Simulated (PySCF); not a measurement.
# BCl (SMILES [B]Cl): PBE0/def2-TZVPPD

What is the vertical ionisation energy of BCl at PBE0/def2-TZVPPD? Input form: a Python script.

The calculation is run with PySCF 2.14.0.

2 further runs of the same task are left out: 2 set aside as unsound or not needed.

## (1) The molecule

BCl: 2 atoms, total charge 0, spin state singlet. SMILES: `[B]Cl`. The shape is that of a PBE0-D4/def2-TZVP optimisation.

Bond lengths: B1–Cl2 1.718 Å.

## (2) The energy at PBE0/def2-TZVPPD

Contents of job.py:

```python
# BCl
from pyscf import gto, dft

mol = gto.M(
    atom='''
B      0.000000     0.000000    -0.069660
Cl     0.000000     0.000000     1.648190
''',
    basis='def2-tzvppd',
    verbose=4,
    max_memory=1860,
    charge=0,
    spin=0,
)

mf = dft.RKS(mol, xc='pbe0')
mf.grids.level = 5
mf.conv_tol = 1e-10
mf.kernel()
if not mf.converged:
    mf = mf.newton().run(mf.mo_coeff, mf.mo_occ)

etot = mf.e_tot
print('E = %.10f Eh' % etot)
```

On the command line:

```
$ OMP_NUM_THREADS=1 python job.py
```

Output:

```text
PySCF version 2.14.0

[INPUT] num. atoms = 2
[INPUT] num. electrons = 22
[INPUT] charge = 0
[INPUT] spin (= nelec alpha-beta = 2S) = 0
[INPUT] symmetry False subgroup None
[INPUT] Mole.unit = angstrom
[INPUT] Symbol           X                Y                Z      unit          X                Y                Z       unit  Magmom
[INPUT]  1 B      0.000000000000   0.000000000000  -0.069660000000 AA    0.000000000000   0.000000000000  -0.131638321837 Bohr   0.0
[INPUT]  2 Cl     0.000000000000   0.000000000000   1.648190000000 AA    0.000000000000   0.000000000000   3.114627701247 Bohr   0.0

nuclear repulsion = 26.183929288471
number of shells = 30
number of NR pGTOs = 124
number of NR cGTOs = 88
basis = def2-tzvppd
ecp = {}

******** <class 'pyscf.dft.rks.RKS'> ********
method = RKS
initial guess = minao
damping factor = 0
level_shift factor = 0
DIIS = <class 'pyscf.scf.diis.CDIIS'>
diis_start_cycle = 1
diis_space = 8
diis_damp = 0
SCF conv_tol = 1e-10
SCF conv_tol_grad = None
SCF max_cycles = 50
direct_scf = True
direct_scf_tol = 1e-13
XC library pyscf.dft.libxc version 7.0.0
    S. Lehtola, C. Steigemann, M. J.T. Oliveira, and M. A.L. Marques.,  SoftwareX 7, 1–5 (2018)
XC functionals = pbe0
radial grids:
    Treutler-Ahlrichs [JCP 102, 346 (1995); DOI:10.1063/1.469408] (M4) radial grids

becke partition: Becke, JCP 88, 2547 (1988); DOI:10.1063/1.454033
pruning grids: <function nwchem_prune>
grids dens level: 5
symmetrized grids: False
atomic radii adjust function: <function treutler_atomic_radii_adjust>
small_rho_cutoff = 0
Set gradient conv threshold to 1e-05
Initial guess from minao.
tot grids = 86208
init E= -484.905226440065
  HOMO = -0.252782439120068  LUMO = -0.0764837573740265  gap/eV = 4.79733
cycle= 1 E= -484.804415036174  delta_E= 0.101  |g|= 0.159  |ddm|= 1.03
  HOMO = -0.291157684766091  LUMO = -0.0845374478293788  gap/eV = 5.62242
cycle= 2 E= -484.797945627779  delta_E= 0.00647  |g|= 0.218  |ddm|= 0.311
  HOMO = -0.27279206370773  LUMO = -0.0707333393552737  gap/eV = 5.49830
cycle= 3 E= -484.81178030287  delta_E= -0.0138  |g|= 0.0261  |ddm|= 0.181
  HOMO = -0.274806435285999  LUMO = -0.071435962289807  gap/eV = 5.53399
cycle= 4 E= -484.811891446349  delta_E= -0.000111  |g|= 0.00443  |ddm|= 0.0159
  HOMO = -0.274714172369602  LUMO = -0.0711219955076636  gap/eV = 5.54003
cycle= 5 E= -484.811895285343  delta_E= -3.84e-06  |g|= 0.0016  |ddm|= 0.00629
  HOMO = -0.274907070758697  LUMO = -0.0713220401241878  gap/eV = 5.53983
cycle= 6 E= -484.811895879326  delta_E= -5.94e-07  |g|= 0.000103  |ddm|= 0.00131
  HOMO = -0.27486218256491  LUMO = -0.0712970029828438  gap/eV = 5.53929
cycle= 7 E= -484.811895884265  delta_E= -4.94e-09  |g|= 3.31e-05  |ddm|= 0.000214
  HOMO = -0.274873054019697  LUMO = -0.0713052726078455  gap/eV = 5.53936
cycle= 8 E= -484.811895884694  delta_E= -4.28e-10  |g|= 2.06e-06  |ddm|= 4.98e-05
  HOMO = -0.274873200920215  LUMO = -0.0713053533057059  gap/eV = 5.53936
cycle= 9 E= -484.811895884696  delta_E= -1.93e-12  |g|= 1.33e-07  |ddm|= 2.64e-06
  HOMO = -0.274873156520528  LUMO = -0.0713053020816029  gap/eV = 5.53936
Extra cycle  E= -484.811895884695  delta_E= 2.84e-13  |g|= 1.81e-07  |ddm|= 3.13e-07
converged SCF energy = -484.811895884695
E = -484.8118958847 Eh
```

It took 5.4 s on 1 thread of Arm Neoverse V1, shared host; peak memory 0.4 GiB.

## (3) The doublet cation, same level

Contents of run.py:

```python
from pyscf import gto, dft

mol = gto.M(
    atom='B -0.000000 -0.000000 -0.069660; Cl 0.000000 0.000000 1.648190',
    charge=1,
    basis='def2-tzvppd',
    verbose=3,
    spin=1,
    max_memory=1860,
)

myscf = dft.UKS(mol)
myscf.xc = 'pbe0'
myscf.conv_tol = 1e-10
myscf.grids.level = 5
myscf.kernel()
if not myscf.converged:
    myscf = myscf.newton().run(myscf.mo_coeff, myscf.mo_occ)

energy = myscf.e_tot
print(f'total energy: {energy:.8f} hartree')
```

On the command line:

```
$ OMP_NUM_THREADS=1 python run.py
```

Output:

```text
WARN: HOMO -0.252782439120075 >= LUMO -0.252782439120068

converged SCF energy = -484.446999950155  <S^2> = 0.75869946  2S+1 = 2.0086806
total energy: -484.44699995 hartree
```

Run time: 11 s. Hardware: 1 thread of Arm Neoverse V1, shared host; peak memory 0.41 GiB.

## (4) Results

Level: PBE0/def2-TZVPPD.

| quantity | value |
| --- | --- |
| singlet BCl: total energy | -484.81190 Eh |
| singlet BCl: dipole moment | 1.60 D |
| singlet BCl: HOMO energy | -7.48 eV |
| singlet BCl: LUMO energy | -1.94 eV |
| singlet BCl: HOMO–LUMO gap | 5.54 eV |
| doublet cation: total energy | -484.44700 Eh |
| doublet cation: HOMO energy (highest over α and β) | -17.75 eV |
| doublet cation: LUMO energy (lowest over α and β) | -12.11 eV |
| doublet cation: ⟨S²⟩ | 0.759 |
| vertical ionisation energy (to the doublet cation) | 9.929 eV |

Removing an electron at fixed nuclei costs 9.93 eV (229 kcal/mol). −ε(HOMO) before ionisation, 7.48 eV, is 2.45 eV below this ionisation energy.
